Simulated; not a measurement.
Where PBE holds and where it fails for cubic perovskite KTaO3

Programs: an electronic-structure code.

**Question.** For which of these properties of cubic perovskite KTaO3 does PBE miss the measurement, in which direction and by how much: bulk modulus, band gap, high-frequency dielectric constant, elastic constant C11, elastic constant C44?

**Answer.** PBE is well off the measurement for the bulk modulus (-14.5 %); band gap (-1.56 eV, at least halved by HSE06).  In between, or not called against an uncorrected reference: high-frequency dielectric constant (+17.9 %), elastic constant C11 (-3.9 %), elastic constant C44 (-9.8 %).

```json
[
 {"property": "equilibrium lattice constant a (Å)", "PBE": "4.025", "LDA": "3.952", "PBEsol": "3.985", "r²SCAN": "3.990", "HSE06": "3.986", "reference": "–", "PBE less reference": "–"},
 {"property": "bulk modulus (GPa)", "PBE": "188", "LDA": "218", "PBEsol": "203", "r²SCAN": "209", "HSE06": "212", "reference": "220*", "PBE less reference": "-14.5 %"},
 {"property": "cohesive energy (eV/atom)", "PBE": "6.33", "LDA": "7.43", "PBEsol": "6.75", "r²SCAN": "6.39", "HSE06": "–", "reference": "–", "PBE less reference": "–"},
 {"property": "band gap (eV), at the measured cell, all with SOC", "PBE": "2.08 (indirect)", "LDA": "1.93", "PBEsol": "1.99", "r²SCAN": "2.48", "HSE06": "3.45", "reference": "3.64*", "PBE less reference": "-1.56 eV"},
 {"property": "electronic dielectric constant ε∞", "PBE": "5.41", "LDA": "5.45", "PBEsol": "5.46", "r²SCAN": "4.90", "HSE06": "–", "reference": "4.59*", "PBE less reference": "+17.9 %"},
 {"property": "elastic constant C11 (GPa)", "PBE": "414", "LDA": "490", "PBEsol": "453", "r²SCAN": "462", "HSE06": "466", "reference": "431*", "PBE less reference": "-3.9 %"},
 {"property": "elastic constant C44 (GPa)", "PBE": "98.3", "LDA": "101", "PBEsol": "99.5", "r²SCAN": "108", "HSE06": "109", "reference": "109*", "PBE less reference": "-9.8 %"},
 {"property": "Voigt–Reuss–Hill shear modulus (GPa)", "PBE": "122", "LDA": "134", "PBEsol": "129", "r²SCAN": "135", "HSE06": "137", "reference": "–", "PBE less reference": "–"},
 {"property": "enthalpy of formation (eV/atom)", "PBE": "-2.657", "LDA": "-3.020", "PBEsol": "-2.738", "r²SCAN": "-2.928", "HSE06": "-2.739", "reference": "–", "PBE less reference": "–"},
 {"property": "direct gap at Γ (eV), at the measured cell, all with SOC", "PBE": "2.63", "LDA": "2.49", "PBEsol": "2.54", "r²SCAN": "3.07", "HSE06": "4.02", "reference": "–", "PBE less reference": "–"}
]
```

Where no measured value is used, PBE differs from HSE06 by +0.98 % in the lattice constant a; from r²SCAN by -0.06 eV/atom in the cohesive energy; from HSE06 by -10.9 % in the Voigt–Reuss–Hill shear modulus; from HSE06 by +0.082 eV/atom in the formation enthalpy; from HSE06 by -1.39 eV in the direct gap at Γ.

A star marks values at room or unstated temperature without corrections; heat and zero-point motion as a rule enlarge cells and lower moduli and gaps.

Called well off beyond 0.64 eV for the band gap, 50 % for the high-frequency dielectric constant (bounds picked here from the quality of each reference); against an uncorrected reference the bulk modulus is called beyond 10 % where a correction would as a rule widen the miss, else beyond 20 %; against an uncorrected reference the elastic constant C11 is called beyond 10 % where a correction would as a rule widen the miss, else beyond 20 %; against an uncorrected reference the elastic constant C44 is called beyond 10 % where a correction would as a rule widen the miss, else beyond 20 %.

Free atoms are spin-polarised, in the lowest state found; at levels without +SOC their spin–orbit coupling is left out.

Spin–orbit coupling is included in the two gap rows and left out of all other rows.

Differences are worked out from the printed values.

The references are measured values: bulk modulus temperature unstated, band gap temperature unstated, high-frequency dielectric constant room temperature, unchecked, elastic constant C11 temperature unstated, elastic constant C44 temperature unstated.

Unless a row names a cell, each level is at its own relaxed cell.

Density-functional gaps are differences of (generalised) Kohn–Sham levels.

Caveats: exact exchange on metals is sensitive to the k mesh, which bears on the HSE06 enthalpy of formation through its references, metallic K and Ta, and not on the gap of insulating KTaO3. The program's density-functional and Hartree–Fock values are scalar-relativistic unless marked +SOC, with PAW data made under PBE.

References as tabulated in arXiv:2111.11352; Tinte et al. (1998), arXiv:cond-mat/9809379; Himmetoglu and Janotti (2016), arXiv:1601.06205; Fujii and Sakudo (1976), doi:10.1143/jpsj.41.888.
